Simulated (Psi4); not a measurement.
# A workflow on CO (carbon monoxide)

We compute a geometry optimisation (TPSS/aug-cc-pVDZ), then the harmonic vibrations, then the energy (MP2/cc-pVTZ) of CO (carbon monoxide). 

The results are computed with Psi4 1.11.

**The experiment to reproduce.**

From NIST CCCBDB, for the gas: dipole moment 0.11 D.

The runs below are set against these values where they give the same quantity.

## Step 1: The system as given

CO: 2 atoms, total charge 0, spin state singlet. As SMILES, `[C-]#[O+]`. All atoms were displaced at random from a relaxed shape. The run starts from this shape.

Bond lengths: C1–O2 1.135 Å.

## Step 2: A geometry optimisation at TPSS/aug-cc-pVDZ (density fitting) (run 1)

Contents of co.dat:

```
memory 1.6 GB

molecule system {
  C      0.521919    -0.113956     0.308570
  O     -0.481502     0.133257    -0.159612
}

set basis aug-cc-pVDZ
set reference rks
set geom_maxiter 60

optimize("tpss")
print_variables()
```

The run is started by

```console
$ psi4 -n 1 co.dat co.out
```

co.out:

```text
[...]
  Running in c2v symmetry.
[...]
  Nuclear repulsion =   22.388536487337841
[...]
  Multiplicity = 1
[...]
  Nalpha       = 7
  Nbeta        = 7
[...]
    Number of basis functions: 46
[...]
   @DF-RKS iter   1:  -113.26595280166339   -3.87225e-01   1.68203e-02 ADIIS/DIIS
[...]
   @DF-RKS iter   7:  -113.34483044769996   -2.70006e-13   1.06110e-09 DIIS
[...]
  @DF-RKS Final Energy:  -113.34483044769996
   => Energetics <=
    Nuclear Repulsion Energy =             22.2100658261187327
    One-Electron Energy =                -197.6697957153726577
    Two-Electron Energy =                  76.0061105674255941
    DFT Exchange-Correlation Energy =     -13.8912111258716227
    Empirical Dispersion Energy =           0.0000000000000000
    VV10 Nonlocal Energy =                  0.0000000000000000
    Total Energy =                       -113.3448304476999624
[...]
 Multipole Moments:
 ------------------------------------------------------------------------------------
     Multipole            Electronic (a.u.)      Nuclear  (a.u.)        Total (a.u.)
 ------------------------------------------------------------------------------------
 L = 1.  Multiply by 2.5417464519 to convert [e a0] to [Debye]
 Dipole X            :          0.0000000           -0.0000000           -0.0000000
 Dipole Y            :          0.0000000            0.0000000            0.0000000
 Dipole Z            :         -0.0564515           -0.0023555           -0.0588070
 Magnitude           :                                                    0.0588070
[...]
  -Total Gradient:
     Atom            X                  Y                   Z
    ------   -----------------  -----------------  -----------------
       1        0.000000000000     0.000000000000    -0.000112053222
       2        0.000000000000     0.000000000000     0.000120870397
[...]
    Final optimized geometry and variables:
    Molecular point group: c2v
    Full point group: C_inf_v
    Geometry (in Angstrom), charge = 0, multiplicity = 1:
    C            0.000000000000    -0.000000000000     0.653424333135
    O            0.000000000000     0.000000000000    -0.490224060842
  Variable Map:
  ----------------------------------------------------------------------------
  "CURRENT ENERGY"              =>    -113.344830447700
  "CURRENT REFERENCE ENERGY"    =>    -113.344830447700
  "DD SOLVATION ENERGY"         =>       0.000000000000
  "DFT FUNCTIONAL TOTAL ENERGY" =>    -113.344830447700
  "DFT TOTAL ENERGY"            =>    -113.344830447700
  "DFT VV10 ENERGY"             =>       0.000000000000
[...]
```

The script printed:

```text
Optimizer: Optimization complete!
```

Run time: 12 s. Hardware: 1 thread of Intel Xeon Platinum 8488C (Sapphire Rapids), shared host; peak memory 0.39 GiB.

Steps, from the record of the run:

```csv
step,energy from the first frame kept (eV),largest force (eV/Å)
0,0.0000,1.0646
1,-0.0047,0.1889
2,-0.0048,0.0062
```

After the run. Bond lengths: C1–O2 1.144 Å.

## Step 3: Vibrational wavenumbers at TPSS/aug-cc-pVDZ (density fitting) (run 2)

Contents of co.in:

```
memory 1.6 GB

molecule m {
  0 1
  C      0.526526    -0.115091     0.310719
  O     -0.484958     0.134109    -0.161225
  symmetry c1
}

set globals {
  basis                      aug-cc-pVDZ
  t                          600.0
  rotational_symmetry_number 1
}

e_tot, wfn = freq("tpss", return_wfn=True)
```

The run is started by

```console
$ psi4 co.in co.out -n 1
```

co.out:

```text
[...]
  Running in c1 symmetry.
[...]
  Nuclear repulsion =   22.210065721292487
[...]
  Multiplicity = 1
[...]
  Nalpha       = 7
  Nbeta        = 7
[...]
    Number of basis functions: 46
[...]
   @DF-RKS iter   1:  -113.26723405742146   -4.00136e-01   9.61788e-03 DIIS/ADIIS
[...]
   @DF-RKS iter   9:  -113.34482854123280   -2.11742e-12   3.26040e-09 DIIS
[...]
    Orbital Energies [Eh]
    ---------------------
    Doubly Occupied:
       1A    -19.012777     2A    -10.119278     3A     -1.093221
       4A     -0.529845     5A     -0.431232     6A     -0.431232
       7A     -0.340796
[...]
  @DF-RKS Final Energy:  -113.34482854123280
   => Energetics <=
    Nuclear Repulsion Energy =             22.1904590943510023
    One-Electron Energy =                -197.6326375475951522
    Two-Electron Energy =                  75.9875391308169981
    DFT Exchange-Correlation Energy =     -13.8901892188056593
    Empirical Dispersion Energy =           0.0000000000000000
    VV10 Nonlocal Energy =                  0.0000000000000000
    Total Energy =                       -113.3448285412328005
[...]
 Multipole Moments:
 ------------------------------------------------------------------------------------
     Multipole            Electronic (a.u.)      Nuclear  (a.u.)        Total (a.u.)
 ------------------------------------------------------------------------------------
 L = 1.  Multiply by 2.5417464519 to convert [e a0] to [Debye]
 Dipole X            :          0.0000000            0.0000000            0.0000000
 Dipole Y            :         -0.0000000            0.0000000           -0.0000000
 Dipole Z            :         -0.0551274           -0.0023576           -0.0574850
 Magnitude           :                                                    0.0574850
[...]
  -Total Gradient:
     Atom            X                  Y                   Z
    ------   -----------------  -----------------  -----------------
       1        0.000000000000     0.000000000000     0.002089403767
       2        0.000000000000     0.000000000000    -0.002080068906
[...]
  ==> Harmonic Vibrational Analysis <==
[...]
  Freq [cm^-1]                2111.5826
[...]
  IR activ [km/mol]            68.1244
[...]
  Total E_0, Enthalpy at 0 [K]                                                         -113.34001991 [Eh]
[...]
  Total H, Enthalpy at  600.00 [K]                                                     -113.33330838 [Eh]
[...]
  Total G, Gibbs energy at  600.00 [K]                                                 -113.38321602 [Eh]
[...]
```

Run time: 23 s. Hardware: 1 thread of Intel Xeon Platinum 8488C (Sapphire Rapids), shared host; peak memory 0.38 GiB.

## Step 4: A single-point energy at MP2/cc-pVTZ (density fitting, density fitting for correlation) (run 3)

Contents of co.py:

```python
import psi4

psi4.set_memory(1600000000)
psi4.set_num_threads(1)
psi4.set_output_file('output.dat', False)

geom = psi4.geometry("""
0 1
C      0.99498994    -0.21749047     0.58717381
O     -0.91643780     0.25342928    -0.30467109
units au
""")

psi4.set_options({
    'basis': 'cc-pVTZ',
    'freeze_core': True,
})

result, w = psi4.energy('mp2', return_wfn=True)
print('E =', round(result, 9))
for k, v in sorted(psi4.core.scalar_variables().items()):
    print(f'{k:45s} {v:18.10f}')
```

The run is started by

```console
$ python co.py
```

output.dat:

```text
[...]
  Running in c2v symmetry.
[...]
  Nuclear repulsion =   22.210065752691005
[...]
  Multiplicity = 1
[...]
  Nalpha       = 7
  Nbeta        = 7
[...]
    Number of basis functions: 60
[...]
   @DF-RHF iter   1:  -112.75144356209084   -8.91558e-01   8.34805e-03 DIIS/ADIIS
[...]
   @DF-RHF iter  10:  -112.77784963223394   -3.41061e-13   1.72038e-09 DIIS
[...]
    Orbital Energies [Eh]
    ---------------------
    Doubly Occupied:
       1A1   -20.666371     2A1   -11.366599     3A1    -1.510672
       4A1    -0.802257     1B2    -0.632313     1B1    -0.632313
       5A1    -0.555309
[...]
  @DF-RHF Final Energy:  -112.77784963223394
   => Energetics <=
    Nuclear Repulsion Energy =             22.2100657526910048
    One-Electron Energy =                -197.6441634685687916
    Two-Electron Energy =                  62.6562480836438382
    Total Energy =                       -112.7778496322339379
[...]
 Multipole Moments:
 ------------------------------------------------------------------------------------
     Multipole            Electronic (a.u.)      Nuclear  (a.u.)        Total (a.u.)
 ------------------------------------------------------------------------------------
 L = 1.  Multiply by 2.5417464519 to convert [e a0] to [Debye]
 Dipole X            :          0.0000000           -0.0000000           -0.0000000
 Dipole Y            :          0.0000000            0.0000000            0.0000000
 Dipole Z            :          0.1286927           -0.0023555            0.1263372
 Magnitude           :                                                    0.1263372
[...]
```

Standard output:

```text
E = -113.135434043
CURRENT CORRELATION ENERGY                         -0.3575844110
CURRENT ENERGY                                   -113.1354340432
CURRENT REFERENCE ENERGY                         -112.7778496322
CUSTOM SCS-MP2 CORRELATION ENERGY                  -0.3502397970
CUSTOM SCS-MP2 TOTAL ENERGY                      -113.1280894292
DD SOLVATION ENERGY                                 0.0000000000
HF KINETIC ENERGY                                 112.5310171485
HF POTENTIAL ENERGY                              -225.3088667808
HF TOTAL ENERGY                                  -112.7778496322
HF VIRIAL RATIO                                     2.0021934618
MP2 CORRELATION ENERGY                             -0.3575844110
MP2 DOUBLES ENERGY                                 -0.3575844110
MP2 OPPOSITE-SPIN CORRELATION ENERGY               -0.2665903769
MP2 SAME-SPIN CORRELATION ENERGY                   -0.0909940341
MP2 SINGLES ENERGY                                 -0.0000000000
MP2 TOTAL ENERGY                                 -113.1354340432
NUCLEAR REPULSION ENERGY                           22.2100657527
ONE-ELECTRON ENERGY                              -197.6441634686
PCM POLARIZATION ENERGY                             0.0000000000
PE ENERGY                                           0.0000000000
SCF ITERATION ENERGY                             -112.7778496322
SCF ITERATIONS                                     10.0000000000
SCF TOTAL ENERGY                                 -112.7778496322
SCS-MP2 CORRELATION ENERGY                         -0.3502397970
SCS-MP2 TOTAL ENERGY                             -113.1280894292
TWO-ELECTRON ENERGY                                62.6562480836
```

It took 2.2 s on 1 thread of Intel Xeon Platinum 8488C (Sapphire Rapids), shared host; peak memory 0.2 GiB.

## Step 5: What came out

| quantity | value |
| --- | --- |
| run 1, TPSS/aug-cc-pVDZ: total energy at the end | -113.34483 Eh |
| run 1, TPSS/aug-cc-pVDZ: dipole moment | 0.15 D |
| run 1, TPSS/aug-cc-pVDZ: HOMO energy | -9.27 eV |
| run 1, TPSS/aug-cc-pVDZ: LUMO energy | -1.96 eV |
| run 1, TPSS/aug-cc-pVDZ: HOMO–LUMO gap | 7.31 eV |
| run 1, TPSS/aug-cc-pVDZ: bond length | 1.144 Å |
| run 2, TPSS/aug-cc-pVDZ: harmonic wavenumber | 2112 cm⁻¹ |
| run 2, TPSS/aug-cc-pVDZ: zero-point energy | 12.6 kJ/mol |
| run 2, TPSS/aug-cc-pVDZ: ideal-gas entropy at 600 K (symmetry number 1 as used) | 52.2 cal/(mol K) |
| run 3, MP2/cc-pVTZ: total energy | -113.13543 Eh |
| run 3, MP2/cc-pVTZ: HOMO energy (Hartree–Fock orbitals) | -15.11 eV |
| run 3, MP2/cc-pVTZ: LUMO energy (Hartree–Fock orbitals) | 3.62 eV |
| run 3, MP2/cc-pVTZ: HOMO–LUMO gap (Hartree–Fock orbitals) | 18.73 eV |
| run 3, MP2/cc-pVTZ: correlation energy (2 core orbitals frozen) | -357.6 mEh |

The optimisation (run 1, TPSS/aug-cc-pVDZ) took 3 steps and changed the energy by -0.005 eV. The one mode (run 2, TPSS/aug-cc-pVDZ) is real, so the shape is a minimum at this level. At TPSS/aug-cc-pVDZ: The measured dipole moment is 0.11 D (NIST CCCBDB); the computed value is 0.04 D (36 %) too high.
